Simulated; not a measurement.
Ge:
```yaml
crystal:
  lattice:
    - [0.00000, 2.81075, 2.81075]
    - [2.81075, 0.00000, 2.81075]
    - [2.81075, 2.81075, 0.00000]
  atoms:
    - { symbol: Ge, position: [0.00000, 0.00000, 0.00000] }
    - { symbol: Ge, position: [0.25000, 0.25000, 0.25000] }
```

Relaxed with LDA.

Problem. Decompose the optical modes at the zone centre into irreducible representations, and say which are infrared and Raman allowed.

Solution. Point group m-3m: Γ_opt = T2g. Infrared: none. Raman: T2g.

Problem. Assign frequencies (DFPT, LDA in a plane-wave PAW code).

Solution. T2g 288 cm⁻¹.

Space group Fd-3m (diamond). Symmetry was held in the LDA relaxation. The volume moved by -26 % from the start of the relaxation. The measured gap is 0.79 eV (static lattice; measured zero-point renormalisation of 52 meV added back; as given in Anna Miglio, Véronique Brousseau-Couture, Emile Godbout et al., npj Computational Materials (2020), arXiv:2011.12765), which this level misses. As this level gives no gap, phonon frequencies hold no LO–TO term and depend on the k-mesh and smearing (Fermi–Dirac, 0.1 eV here).

Potentials: the earlier of the program's two PAW sets. The files were generated under PBE; for other functionals the program regenerates the frozen cores, and for LDA and PBEsol the local potential too.
